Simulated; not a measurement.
System: rock-salt SnTe (cubic form, which distorts at low temperature). Method: rVV10 (PAW).

Numerical settings: plane-wave cutoff 520 eV, 10×10×10 k mesh, Fermi–Dirac smearing 0.01 eV, scalar-relativistic PAW data made under PBE.

Computed at the level's own relaxed cell.

Problem. Predict the bulk modulus, equilibrium volume per atom, band gap, Γ–Γ gap and pressure derivative B′ of the bulk modulus.

Solution. 
bulk modulus: 40.7 GPa
equilibrium volume per atom: 33.79 Å³/atom
band gap: 0.12 eV
Γ–Γ gap: 5.04 eV
pressure derivative B′ of the bulk modulus: 4.0

Measured, for comparison: band gap 0.3 eV (4 K, zero-point motion not removed, bulk gap, ARPES or transport; rounded; as tabulated in Ando (2013), arXiv:1304.5693); bulk modulus 37.8 GPa (temperature not stated, no zero-point or thermal correction; as tabulated in Toher et al. (2017), arXiv:1611.05714); equilibrium volume per atom 31.50 Å³/atom (room temperature, no zero-point or thermal correction; as tabulated in Maiti et al. (2022), arXiv:2109.01420). Computed (rounded) less measured: bulk modulus +8 %, equilibrium volume per atom +7.3 %. A static lattice is as a rule a little smaller and stiffer than an uncorrected measurement, which narrows the difference in the bulk modulus and widens that in the volume.

Note: symmetry holds this phase in the static calculation, where it need not be a minimum.

Spin–orbit coupling is not included; it can close the smallest gap of 0.12 eV.

Static lattice: no zero-point or thermal effects.

It cost roughly 40 core-seconds of CPU time.
